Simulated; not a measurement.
# SiH+ (triplet): PBE, revPBE, r2SCAN over a scan of the distance Si1–H2, cc-pVQZ

How well do these functionals follow the top wave-function level for SiH+ (triplet) over a scan of the distance Si1–H2?

Computed with an electronic-structure code, Gaussian basis. Level: cc-pVQZ, all electrons in the functionals.

Plan: PBE, revPBE, r2SCAN, at 1.267 Å; 1.418 Å; 1.547 Å; 1.696 Å; 1.869 Å; 2.108 Å; 2.435 Å; 2.849 Å; 3.364 Å; 4.237 Å; 5.347 Å.

17 further runs of the same task are left out: 2 for a known fault of the program, 12 that didn't finish, 3 set aside as unsound or not needed.

## (1) The system

The geometry derives from a PBE0/def2-TZVP stationary point (not a proven minimum). One bond is set to the value named and the two fragments are kept rigid.

2 atoms, charge 1, spin multiplicity 3.

Atoms are counted from 1 here; the program's logs count them from 0.

Bond lengths: Si1–H2 1.547 Å.

No dispersion term is added.

The geometry shown and the zero of energy belong to the point 1.547 Å. The yardstick, FCI, and other wave-function levels (R restricted, U unrestricted, valence and pair active spaces) come from earlier runs.

## (2) PBE, 1.267 Å

File in.yaml:

```yaml
crystal:
  periodic: [false, false, false]
  atoms:
    - {symbol: Si, position_ang: [0.000000, 0.000000, 0.000000]}
    - {symbol: H, position_ang: [0.000000, 0.000000, 1.267000]}
basis:
  gaussian: {orbitals: cc-pVQZ}
total_charge: 1
magnetization: {spin_polarized: true, initial_magnetization: 2}
hamiltonian: {xc: {name: PBE}}
output: {orbitals: {seedname: orbitals}}
```

On the command line:

```sh
dft run in.yaml --threads 1 --pin off --events-out ev --progress --plain --max-ram 2393MiB
```

Log, shortened:

```text
Functional definition: PBE
  name "PBE"
  cite "Perdew, Burke & Ernzerhof, Phys. Rev. Lett. 77, 3865 (1996) doi:10.1103/PhysRevLett.77.3865"
  parent pbe
[...]
365 factors; their error is unknown
[...]
mean field -7876.20759835 eV, -289.4452905540 hartree, gradient 3.7e-6 eV, S^2 2.001555; 1 other end points of the search recorded, 0 dependent functions left out
reference -7876.20763839 eV, -289.4452920255 hartree; 8, 6 occupied and 81, 83 virtual orbitals, 365 factors
Total energy: -7876.20763839 eV, -289.4452920255 hartree
```

Run time: 1.3 s. Hardware: 1 thread of Intel Xeon Platinum 8259CL at 2.50GHz, shared host.

From the report: ⟨S²⟩ of the determinant 2.002 (pure triplet: 2.00).

## (3) PBE, 1.418 Å

Edit in.yaml of step 2 so:

```diff
@@ -4,3 +4,3 @@
     - {symbol: Si, position_ang: [0.000000, 0.000000, 0.000000]}
-    - {symbol: H, position_ang: [0.000000, 0.000000, 1.267000]}
+    - {symbol: H, position_ang: [0.000000, 0.000000, 1.418000]}
 basis:
```

Same command.

Log, shortened:

```text
Functional definition: PBE
  name "PBE"
  cite "Perdew, Burke & Ernzerhof, Phys. Rev. Lett. 77, 3865 (1996) doi:10.1103/PhysRevLett.77.3865"
  parent pbe
[...]
365 factors; their error is unknown
[...]
mean field -7876.86332471 eV, -289.4693880533 hartree, gradient 8.0e-5 eV, S^2 2.002450; 1 other end points of the search recorded, 0 dependent functions left out
reference -7876.86336469 eV, -289.4693895228 hartree; 8, 6 occupied and 81, 83 virtual orbitals, 365 factors
Total energy: -7876.86336469 eV, -289.4693895228 hartree
```

Run time: 1.3 s. Hardware: 1 thread of Intel Xeon Platinum 8259CL at 2.50GHz, shared host.

From the report: ⟨S²⟩ of the determinant 2.002 (pure triplet: 2.00).

## (4) PBE, 1.547 Å

Edit in.yaml of step 3 so:

```diff
@@ -4,3 +4,3 @@
     - {symbol: Si, position_ang: [0.000000, 0.000000, 0.000000]}
-    - {symbol: H, position_ang: [0.000000, 0.000000, 1.418000]}
+    - {symbol: H, position_ang: [0.000000, 0.000000, 1.547200]}
 basis:
```

Launched as before.

Log, shortened:

```text
Functional definition: PBE
  name "PBE"
  cite "Perdew, Burke & Ernzerhof, Phys. Rev. Lett. 77, 3865 (1996) doi:10.1103/PhysRevLett.77.3865"
  parent pbe
[...]
365 factors; their error is unknown
[...]
mean field -7877.00463058 eV, -289.4745809483 hartree, gradient 1.2e-5 eV, S^2 2.003859; 1 other end points of the search recorded, 0 dependent functions left out
reference -7877.00467049 eV, -289.4745824149 hartree; 8, 6 occupied and 81, 83 virtual orbitals, 365 factors
Total energy: -7877.00467049 eV, -289.4745824149 hartree
```

It took 1.3 s on 1 thread of Intel Xeon Platinum 8259CL at 2.50GHz, shared host.

From the report: ⟨S²⟩ of the determinant 2.004 (pure triplet: 2.00).

## (5) PBE, 1.696 Å

Edit in.yaml of step 4 so:

```diff
@@ -4,3 +4,3 @@
     - {symbol: Si, position_ang: [0.000000, 0.000000, 0.000000]}
-    - {symbol: H, position_ang: [0.000000, 0.000000, 1.547200]}
+    - {symbol: H, position_ang: [0.000000, 0.000000, 1.696000]}
 basis:
```

The command is unchanged.

Log, shortened:

```text
Functional definition: PBE
  name "PBE"
  cite "Perdew, Burke & Ernzerhof, Phys. Rev. Lett. 77, 3865 (1996) doi:10.1103/PhysRevLett.77.3865"
  parent pbe
[...]
365 factors; their error is unknown
[...]
mean field -7876.94248613 eV, -289.4722971818 hartree, gradient 9.9e-6 eV, S^2 2.006293; 1 other end points of the search recorded, 0 dependent functions left out
reference -7876.94252601 eV, -289.4722986474 hartree; 8, 6 occupied and 81, 83 virtual orbitals, 365 factors
Total energy: -7876.94252601 eV, -289.4722986474 hartree
```

Wall time 1.3 s (1 thread of Intel Xeon Platinum 8259CL at 2.50GHz, shared host).

From the report: ⟨S²⟩ of the determinant 2.006 (pure triplet: 2.00).

From 1.547 Å: +0.062 eV.

## (6) PBE, 1.869 Å

Edit in.yaml of step 5 so:

```diff
@@ -4,3 +4,3 @@
     - {symbol: Si, position_ang: [0.000000, 0.000000, 0.000000]}
-    - {symbol: H, position_ang: [0.000000, 0.000000, 1.696000]}
+    - {symbol: H, position_ang: [0.000000, 0.000000, 1.869000]}
 basis:
```

Launched as before.

Log, shortened:

```text
Functional definition: PBE
  name "PBE"
  cite "Perdew, Burke & Ernzerhof, Phys. Rev. Lett. 77, 3865 (1996) doi:10.1103/PhysRevLett.77.3865"
  parent pbe
[...]
365 factors; their error is unknown
[...]
mean field -7876.76705581 eV, -289.4658502365 hartree, gradient 1.3e-5 eV, S^2 2.009090; 1 other end points of the search recorded, 0 dependent functions left out
reference -7876.76709578 eV, -289.4658517053 hartree; 8, 6 occupied and 81, 83 virtual orbitals, 365 factors
Total energy: -7876.76709578 eV, -289.4658517053 hartree
```

Wall time 1.2 s (1 thread of Intel Xeon Platinum 8259CL at 2.50GHz, shared host).

From the report: ⟨S²⟩ of the determinant 2.009 (pure triplet: 2.00).

From 1.547 Å: +0.238 eV.

## (7) PBE, 2.108 Å

Edit in.yaml of step 6 so:

```diff
@@ -4,3 +4,3 @@
     - {symbol: Si, position_ang: [0.000000, 0.000000, 0.000000]}
-    - {symbol: H, position_ang: [0.000000, 0.000000, 1.869000]}
+    - {symbol: H, position_ang: [0.000000, 0.000000, 2.108000]}
 basis:
```

Same command.

Log, shortened:

```text
Functional definition: PBE
  name "PBE"
  cite "Perdew, Burke & Ernzerhof, Phys. Rev. Lett. 77, 3865 (1996) doi:10.1103/PhysRevLett.77.3865"
  parent pbe
[...]
365 factors; their error is unknown
[...]
mean field -7876.53605849 eV, -289.4573612417 hartree, gradient 1.5e-5 eV, S^2 2.009341; 3 other end points of the search recorded, 0 dependent functions left out
reference -7876.53609899 eV, -289.4573627298 hartree; 8, 6 occupied and 81, 83 virtual orbitals, 365 factors
Total energy: -7876.53609899 eV, -289.4573627298 hartree
```

Wall time 1.3 s (1 thread of Intel Xeon Platinum 8259CL at 2.50GHz, shared host).

From the report: ⟨S²⟩ of the determinant 2.009 (pure triplet: 2.00).

From 1.547 Å: +0.469 eV.

## (8) PBE, 2.435 Å

Edit in.yaml of step 7 so:

```diff
@@ -4,3 +4,3 @@
     - {symbol: Si, position_ang: [0.000000, 0.000000, 0.000000]}
-    - {symbol: H, position_ang: [0.000000, 0.000000, 2.108000]}
+    - {symbol: H, position_ang: [0.000000, 0.000000, 2.435000]}
 basis:
```

Same command.

Log, shortened:

```text
Functional definition: PBE
  name "PBE"
  cite "Perdew, Burke & Ernzerhof, Phys. Rev. Lett. 77, 3865 (1996) doi:10.1103/PhysRevLett.77.3865"
  parent pbe
[...]
365 factors; their error is unknown
[...]
mean field -7876.31731554 eV, -289.4493225865 hartree, gradient 1.4e-5 eV, S^2 2.006053; 3 other end points of the search recorded, 0 dependent functions left out
reference -7876.31735736 eV, -289.4493241232 hartree; 8, 6 occupied and 81, 83 virtual orbitals, 365 factors
Total energy: -7876.31735736 eV, -289.4493241232 hartree
```

Run time: 1.3 s. Hardware: 1 thread of Intel Xeon Platinum 8259CL at 2.50GHz, shared host.

From the report: ⟨S²⟩ of the determinant 2.006 (pure triplet: 2.00).

From 1.547 Å: +0.687 eV.

## (9) PBE, 2.849 Å

Edit in.yaml of step 8 so:

```diff
@@ -4,3 +4,3 @@
     - {symbol: Si, position_ang: [0.000000, 0.000000, 0.000000]}
-    - {symbol: H, position_ang: [0.000000, 0.000000, 2.435000]}
+    - {symbol: H, position_ang: [0.000000, 0.000000, 2.849000]}
 basis:
```

The command is unchanged.

Log, shortened:

```text
Functional definition: PBE
  name "PBE"
  cite "Perdew, Burke & Ernzerhof, Phys. Rev. Lett. 77, 3865 (1996) doi:10.1103/PhysRevLett.77.3865"
  parent pbe
[...]
365 factors; their error is unknown
[...]
mean field -7876.12702220 eV, -289.4423294351 hartree, gradient 1.2e-5 eV, S^2 2.004226; 8 other end points of the search recorded, 0 dependent functions left out
reference -7876.12706537 eV, -289.4423310215 hartree; 8, 6 occupied and 81, 83 virtual orbitals, 365 factors
Total energy: -7876.12706537 eV, -289.4423310215 hartree
```

Run time: 2.7 s. Hardware: 1 thread of Intel Xeon Platinum 8259CL at 2.50GHz, shared host.

From the report: ⟨S²⟩ of the determinant 2.004 (pure triplet: 2.00).

From 1.547 Å: +0.878 eV.

## (10) PBE, 3.364 Å

Edit in.yaml of step 9 so:

```diff
@@ -4,3 +4,3 @@
     - {symbol: Si, position_ang: [0.000000, 0.000000, 0.000000]}
-    - {symbol: H, position_ang: [0.000000, 0.000000, 2.849000]}
+    - {symbol: H, position_ang: [0.000000, 0.000000, 3.364000]}
 basis:
```

The command is unchanged.

Log, shortened:

```text
Functional definition: PBE
  name "PBE"
  cite "Perdew, Burke & Ernzerhof, Phys. Rev. Lett. 77, 3865 (1996) doi:10.1103/PhysRevLett.77.3865"
  parent pbe
[...]
365 factors; their error is unknown
[...]
mean field -7875.97423102 eV, -289.4367144627 hartree, gradient 3.5e-6 eV, S^2 2.003936; 7 other end points of the search recorded, 0 dependent functions left out
reference -7875.97427467 eV, -289.4367160669 hartree; 8, 6 occupied and 81, 83 virtual orbitals, 365 factors
Total energy: -7875.97427467 eV, -289.4367160669 hartree
```

Run time: 3.4 s. Hardware: 1 thread of Intel Xeon Platinum 8259CL at 2.50GHz, shared host.

From the report: ⟨S²⟩ of the determinant 2.004 (pure triplet: 2.00).

From 1.547 Å: +1.030 eV.

## (11) PBE, 4.237 Å

Edit in.yaml of step 10 so:

```diff
@@ -4,3 +4,3 @@
     - {symbol: Si, position_ang: [0.000000, 0.000000, 0.000000]}
-    - {symbol: H, position_ang: [0.000000, 0.000000, 3.364000]}
+    - {symbol: H, position_ang: [0.000000, 0.000000, 4.237000]}
 basis:
```

The command is unchanged.

Log, shortened:

```text
Functional definition: PBE
  name "PBE"
  cite "Perdew, Burke & Ernzerhof, Phys. Rev. Lett. 77, 3865 (1996) doi:10.1103/PhysRevLett.77.3865"
  parent pbe
[...]
365 factors; their error is unknown
[...]
mean field -7875.86255518 eV, -289.4326104515 hartree, gradient 5.7e-6 eV, S^2 2.003922; 11 other end points of the search recorded, 0 dependent functions left out
reference -7875.86260075 eV, -289.4326121263 hartree; 8, 6 occupied and 81, 83 virtual orbitals, 365 factors
Total energy: -7875.86260075 eV, -289.4326121263 hartree
```

Wall time 5 s (1 thread of Intel Xeon Platinum 8259CL at 2.50GHz, shared host).

From the report: ⟨S²⟩ of the determinant 2.004 (pure triplet: 2.00).

From 1.547 Å: +1.142 eV.

## (12) PBE, 5.347 Å

Edit in.yaml of step 11 so:

```diff
@@ -4,3 +4,3 @@
     - {symbol: Si, position_ang: [0.000000, 0.000000, 0.000000]}
-    - {symbol: H, position_ang: [0.000000, 0.000000, 4.237000]}
+    - {symbol: H, position_ang: [0.000000, 0.000000, 5.347000]}
 basis:
```

The command is unchanged.

Log, shortened:

```text
Functional definition: PBE
  name "PBE"
  cite "Perdew, Burke & Ernzerhof, Phys. Rev. Lett. 77, 3865 (1996) doi:10.1103/PhysRevLett.77.3865"
  parent pbe
[...]
365 factors; their error is unknown
[...]
mean field -7875.85103097 eV, -289.4321869445 hartree, gradient 8.7e-6 eV, S^2 2.003809; 12 other end points of the search recorded, 0 dependent functions left out
reference -7875.85108043 eV, -289.4321887621 hartree; 8, 6 occupied and 81, 83 virtual orbitals, 365 factors
Total energy: -7875.85108043 eV, -289.4321887621 hartree
```

It took 7 s on 1 thread of Intel Xeon Platinum 8259CL at 2.50GHz, shared host.

From the report: ⟨S²⟩ of the determinant 2.004 (pure triplet: 2.00).

From 1.547 Å: +1.154 eV.

## (13) revPBE, 1.267 Å

File in.yaml:

```yaml
crystal:
  periodic: [false, false, false]
  atoms:
    - {symbol: Si, position_ang: [0.000000, 0.000000, 0.000000]}
    - {symbol: H, position_ang: [0.000000, 0.000000, 1.267000]}
basis:
  gaussian: {orbitals: cc-pVQZ}
total_charge: 1
magnetization: {spin_polarized: true, initial_magnetization: 2}
hamiltonian: {xc: {name: revPBE}}
```

Launched as before.

Log, shortened:

```text
Functional definition: revPBE
  name "revPBE"
  cite "Zhang & Yang, Phys. Rev. Lett. 80, 890 (1998) doi:10.1103/PhysRevLett.80.890"
  cite "Perdew, Burke & Ernzerhof, Phys. Rev. Lett. 77, 3865 (1996) doi:10.1103/PhysRevLett.77.3865"
[...]
365 factors; their error is unknown
[...]
mean field -7878.84870732 eV, -289.5423495185 hartree, gradient 4.8e-6 eV, S^2 2.001726; 1 other end points of the search recorded, 0 dependent functions left out
reference -7878.84875696 eV, -289.5423513426 hartree; 8, 6 occupied and 81, 83 virtual orbitals, 365 factors
Total energy: -7878.84875696 eV, -289.5423513426 hartree
```

Wall time 1.3 s (1 thread of Intel Xeon Platinum 8259CL at 2.50GHz, shared host).

From the report: ⟨S²⟩ of the determinant 2.002 (pure triplet: 2.00).

## (14) revPBE, 1.418 Å

Edit in.yaml of step 13 so:

```diff
@@ -4,3 +4,3 @@
     - {symbol: Si, position_ang: [0.000000, 0.000000, 0.000000]}
-    - {symbol: H, position_ang: [0.000000, 0.000000, 1.267000]}
+    - {symbol: H, position_ang: [0.000000, 0.000000, 1.418000]}
 basis:
```

The command is unchanged.

Log, shortened:

```text
Functional definition: revPBE
  name "revPBE"
  cite "Zhang & Yang, Phys. Rev. Lett. 80, 890 (1998) doi:10.1103/PhysRevLett.80.890"
  cite "Perdew, Burke & Ernzerhof, Phys. Rev. Lett. 77, 3865 (1996) doi:10.1103/PhysRevLett.77.3865"
[...]
365 factors; their error is unknown
[...]
mean field -7879.50082120 eV, -289.5663142617 hartree, gradient 8.1e-6 eV, S^2 2.002646; 1 other end points of the search recorded, 0 dependent functions left out
reference -7879.50087080 eV, -289.5663160842 hartree; 8, 6 occupied and 81, 83 virtual orbitals, 365 factors
Total energy: -7879.50087080 eV, -289.5663160842 hartree
```

It took 1.3 s on 1 thread of Intel Xeon Platinum 8259CL at 2.50GHz, shared host.

From the report: ⟨S²⟩ of the determinant 2.003 (pure triplet: 2.00).

## (15) revPBE, 1.547 Å

Edit in.yaml of step 14 so:

```diff
@@ -4,3 +4,3 @@
     - {symbol: Si, position_ang: [0.000000, 0.000000, 0.000000]}
-    - {symbol: H, position_ang: [0.000000, 0.000000, 1.418000]}
+    - {symbol: H, position_ang: [0.000000, 0.000000, 1.547200]}
 basis:
```

The command is unchanged.

Log, shortened:

```text
Functional definition: revPBE
  name "revPBE"
  cite "Zhang & Yang, Phys. Rev. Lett. 80, 890 (1998) doi:10.1103/PhysRevLett.80.890"
  cite "Perdew, Burke & Ernzerhof, Phys. Rev. Lett. 77, 3865 (1996) doi:10.1103/PhysRevLett.77.3865"
[...]
365 factors; their error is unknown
[...]
mean field -7879.63621771 eV, -289.5712899917 hartree, gradient 1.2e-5 eV, S^2 2.004129; 1 other end points of the search recorded, 0 dependent functions left out
reference -7879.63626724 eV, -289.5712918117 hartree; 8, 6 occupied and 81, 83 virtual orbitals, 365 factors
Total energy: -7879.63626724 eV, -289.5712918117 hartree
```

Run time: 1.3 s. Hardware: 1 thread of Intel Xeon Platinum 8259CL at 2.50GHz, shared host.

From the report: ⟨S²⟩ of the determinant 2.004 (pure triplet: 2.00).

## (16) revPBE, 1.696 Å

Edit in.yaml of step 15 so:

```diff
@@ -4,3 +4,3 @@
     - {symbol: Si, position_ang: [0.000000, 0.000000, 0.000000]}
-    - {symbol: H, position_ang: [0.000000, 0.000000, 1.547200]}
+    - {symbol: H, position_ang: [0.000000, 0.000000, 1.696000]}
 basis:
```

The command is unchanged.

Log, shortened:

```text
Functional definition: revPBE
  name "revPBE"
  cite "Zhang & Yang, Phys. Rev. Lett. 80, 890 (1998) doi:10.1103/PhysRevLett.80.890"
  cite "Perdew, Burke & Ernzerhof, Phys. Rev. Lett. 77, 3865 (1996) doi:10.1103/PhysRevLett.77.3865"
[...]
365 factors; their error is unknown
[...]
mean field -7879.56527374 eV, -289.5686828487 hartree, gradient 1.2e-5 eV, S^2 2.006782; 1 other end points of the search recorded, 0 dependent functions left out
reference -7879.56532323 eV, -289.5686846676 hartree; 8, 6 occupied and 81, 83 virtual orbitals, 365 factors
Total energy: -7879.56532323 eV, -289.5686846676 hartree
```

It took 1.3 s on 1 thread of Intel Xeon Platinum 8259CL at 2.50GHz, shared host.

From the report: ⟨S²⟩ of the determinant 2.007 (pure triplet: 2.00).

From 1.547 Å: +0.071 eV.

## (17) revPBE, 1.869 Å

Edit in.yaml of step 16 so:

```diff
@@ -4,3 +4,3 @@
     - {symbol: Si, position_ang: [0.000000, 0.000000, 0.000000]}
-    - {symbol: H, position_ang: [0.000000, 0.000000, 1.696000]}
+    - {symbol: H, position_ang: [0.000000, 0.000000, 1.869000]}
 basis:
```

Launched as before.

Log, shortened:

```text
Functional definition: revPBE
  name "revPBE"
  cite "Zhang & Yang, Phys. Rev. Lett. 80, 890 (1998) doi:10.1103/PhysRevLett.80.890"
  cite "Perdew, Burke & Ernzerhof, Phys. Rev. Lett. 77, 3865 (1996) doi:10.1103/PhysRevLett.77.3865"
[...]
365 factors; their error is unknown
[...]
mean field -7879.37932797 eV, -289.5618494678 hartree, gradient 1.5e-5 eV, S^2 2.010031; 1 other end points of the search recorded, 0 dependent functions left out
reference -7879.37937759 eV, -289.5618512912 hartree; 8, 6 occupied and 81, 83 virtual orbitals, 365 factors
Total energy: -7879.37937759 eV, -289.5618512912 hartree
```

Run time: 1.3 s. Hardware: 1 thread of Intel Xeon Platinum 8259CL at 2.50GHz, shared host.

From the report: ⟨S²⟩ of the determinant 2.010 (pure triplet: 2.00).

From 1.547 Å: +0.257 eV.

## (18) revPBE, 2.108 Å

Edit in.yaml of step 17 so:

```diff
@@ -4,3 +4,3 @@
     - {symbol: Si, position_ang: [0.000000, 0.000000, 0.000000]}
-    - {symbol: H, position_ang: [0.000000, 0.000000, 1.869000]}
+    - {symbol: H, position_ang: [0.000000, 0.000000, 2.108000]}
 basis:
```

Same command.

Log, shortened:

```text
Functional definition: revPBE
  name "revPBE"
  cite "Zhang & Yang, Phys. Rev. Lett. 80, 890 (1998) doi:10.1103/PhysRevLett.80.890"
  cite "Perdew, Burke & Ernzerhof, Phys. Rev. Lett. 77, 3865 (1996) doi:10.1103/PhysRevLett.77.3865"
[...]
365 factors; their error is unknown
[...]
mean field -7879.13938137 eV, -289.5530315929 hartree, gradient 7.4e-6 eV, S^2 2.010666; 3 other end points of the search recorded, 0 dependent functions left out
reference -7879.13943167 eV, -289.5530334413 hartree; 8, 6 occupied and 81, 83 virtual orbitals, 365 factors
Total energy: -7879.13943167 eV, -289.5530334413 hartree
```

It took 1.4 s on 1 thread of Intel Xeon Platinum 8259CL at 2.50GHz, shared host.

From the report: ⟨S²⟩ of the determinant 2.011 (pure triplet: 2.00).

From 1.547 Å: +0.497 eV.

## (19) revPBE, 2.435 Å

Edit in.yaml of step 18 so:

```diff
@@ -4,3 +4,3 @@
     - {symbol: Si, position_ang: [0.000000, 0.000000, 0.000000]}
-    - {symbol: H, position_ang: [0.000000, 0.000000, 2.108000]}
+    - {symbol: H, position_ang: [0.000000, 0.000000, 2.435000]}
 basis:
```

The command is unchanged.

Log, shortened:

```text
Functional definition: revPBE
  name "revPBE"
  cite "Zhang & Yang, Phys. Rev. Lett. 80, 890 (1998) doi:10.1103/PhysRevLett.80.890"
  cite "Perdew, Burke & Ernzerhof, Phys. Rev. Lett. 77, 3865 (1996) doi:10.1103/PhysRevLett.77.3865"
[...]
365 factors; their error is unknown
[...]
mean field -7878.92225654 eV, -289.5450524024 hartree, gradient 1.9e-5 eV, S^2 2.007088; 3 other end points of the search recorded, 0 dependent functions left out
reference -7878.92230855 eV, -289.5450543138 hartree; 8, 6 occupied and 81, 83 virtual orbitals, 365 factors
Total energy: -7878.92230855 eV, -289.5450543138 hartree
```

Run time: 1.2 s. Hardware: 1 thread of Intel Xeon Platinum 8259CL at 2.50GHz, shared host.

From the report: ⟨S²⟩ of the determinant 2.007 (pure triplet: 2.00).

From 1.547 Å: +0.714 eV.

## (20) revPBE, 2.849 Å

Edit in.yaml of step 19 so:

```diff
@@ -4,3 +4,3 @@
     - {symbol: Si, position_ang: [0.000000, 0.000000, 0.000000]}
-    - {symbol: H, position_ang: [0.000000, 0.000000, 2.435000]}
+    - {symbol: H, position_ang: [0.000000, 0.000000, 2.849000]}
 basis:
```

The command is unchanged.

Log, shortened:

```text
Functional definition: revPBE
  name "revPBE"
  cite "Zhang & Yang, Phys. Rev. Lett. 80, 890 (1998) doi:10.1103/PhysRevLett.80.890"
  cite "Perdew, Burke & Ernzerhof, Phys. Rev. Lett. 77, 3865 (1996) doi:10.1103/PhysRevLett.77.3865"
[...]
365 factors; their error is unknown
[...]
mean field -7878.74228169 eV, -289.5384384487 hartree, gradient 2.2e-5 eV, S^2 2.004971; 6 other end points of the search recorded, 0 dependent functions left out
reference -7878.74233555 eV, -289.5384404282 hartree; 8, 6 occupied and 81, 83 virtual orbitals, 365 factors
Total energy: -7878.74233555 eV, -289.5384404282 hartree
```

Run time: 2.5 s. Hardware: 1 thread of Intel Xeon Platinum 8259CL at 2.50GHz, shared host.

From the report: ⟨S²⟩ of the determinant 2.005 (pure triplet: 2.00).

From 1.547 Å: +0.894 eV.

## (21) revPBE, 3.364 Å

Edit in.yaml of step 20 so:

```diff
@@ -4,3 +4,3 @@
     - {symbol: Si, position_ang: [0.000000, 0.000000, 0.000000]}
-    - {symbol: H, position_ang: [0.000000, 0.000000, 2.849000]}
+    - {symbol: H, position_ang: [0.000000, 0.000000, 3.364000]}
 basis:
```

The command is unchanged.

Log, shortened:

```text
Functional definition: revPBE
  name "revPBE"
  cite "Zhang & Yang, Phys. Rev. Lett. 80, 890 (1998) doi:10.1103/PhysRevLett.80.890"
  cite "Perdew, Burke & Ernzerhof, Phys. Rev. Lett. 77, 3865 (1996) doi:10.1103/PhysRevLett.77.3865"
[...]
365 factors; their error is unknown
[...]
mean field -7878.60223570 eV, -289.5332918534 hartree, gradient 5.8e-6 eV, S^2 2.004618; 7 other end points of the search recorded, 0 dependent functions left out
reference -7878.60229017 eV, -289.5332938555 hartree; 8, 6 occupied and 81, 83 virtual orbitals, 365 factors
Total energy: -7878.60229017 eV, -289.5332938555 hartree
```

Run time: 3.6 s. Hardware: 1 thread of Intel Xeon Platinum 8259CL at 2.50GHz, shared host.

From the report: ⟨S²⟩ of the determinant 2.005 (pure triplet: 2.00).

From 1.547 Å: +1.034 eV.

(Part 1 of 2 ends here.)
